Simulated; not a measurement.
A surface is cut from this relaxed crystal of Zr$_{3}$Sn:

```cif
data_structure
_symmetry_space_group_name_H-M 'Pm-3n'
_symmetry_Int_Tables_number 223
_cell_length_a 5.6412
_cell_length_b 5.6412
_cell_length_c 5.6412
_cell_angle_alpha 90.000
_cell_angle_beta 90.000
_cell_angle_gamma 90.000
_cell_volume 179.52
loop_
_atom_site_label
_atom_site_type_symbol
_atom_site_symmetry_multiplicity
_atom_site_Wyckoff_symbol
_atom_site_fract_x
_atom_site_fract_y
_atom_site_fract_z
_atom_site_occupancy
Zr1 Zr 6 c 0.25000 0.00000 0.50000 1
Sn1 Sn 2 a 0.00000 0.00000 0.00000 1
```

Miller indices refer to the conventional cell of Pm-3n (No. 223), a = 5.641 Å, b = 5.641 Å, c = 5.641 Å, α = 90.00°, β = 90.00°, γ = 90.00°.

The (100) slab of 7 planes, 8.5 Å thick with 15 Å of vacuum as cut; outer planes Zr (top) and Zr (bottom).

All numbers below come from DFT PBE, scalar-relativistic, plane waves, PAW. Plane waves to 420 eV, a k mesh through Γ of 6×6×1 on the computed 13-atom cell and Gaussian smearing (0.10 eV); no spin polarisation. The cell repeats along c with a dipole correction in the vacuum.

The slab isn't stoichiometric (Zr10Sn3), so its surface energy depends on the chemical potentials; it is given with the excess atoms taken from the element's standard state, a limit at which the compound may itself be unstable, so the figure can be too low. The slab's middle planes relax by over 3 % too, so it holds no bulk-like region.

Results for the relaxed slab:

* Surface energy with the excess atoms taken from the elements: 1.63 J/m²
* Work function: 3.28 eV

Relaxation lowers the energy by 0.061 J/m² a face; the largest move is 0.103 Å.

| plane (bottom to top) | atoms | spacing to next, bulk (Å) | relaxed (Å) | change (%) | rumpling (Å) |
| --- | --- | --- | --- | --- | --- |
| 1 | Zr | 1.410 | 1.388 | -1.6 | 0.000 |
| 2 | Zr2Sn | 1.410 | 1.320 | -6.4 | 0.136 |
| 3 | Zr | 1.410 | 1.458 | +3.4 | 0.000 |
| 4 | Zr2Sn | 1.410 | 1.458 | +3.4 | 0.000 |
| 5 | Zr | 1.410 | 1.320 | -6.4 | 0.000 |
| 6 | Zr2Sn | 1.410 | 1.388 | -1.6 | 0.136 |
| 7 | Zr |  |  |  | 0.000 |

Run times: 6 of the runs behind this (inputs of 2 to 13 atoms) took 6.4 s to 6.2 min of wall time each (median 25 s), on one thread (processor not recorded). For example: PBE single point (2 runs, 8 to 13 atoms), 6.4 to 61 s each; PBE cell relaxation (8 atoms), 38 s; PBE relaxation (13 atoms), 6.2 min. Launch command of the longest: `dft run input.yaml --threads 1 --pin off --max-ram 3072MiB --backend cpu --events-out ev --progress --plain --runs-dir out`. The times give a sense of scale, and aren't a controlled comparison. The program was a development build.
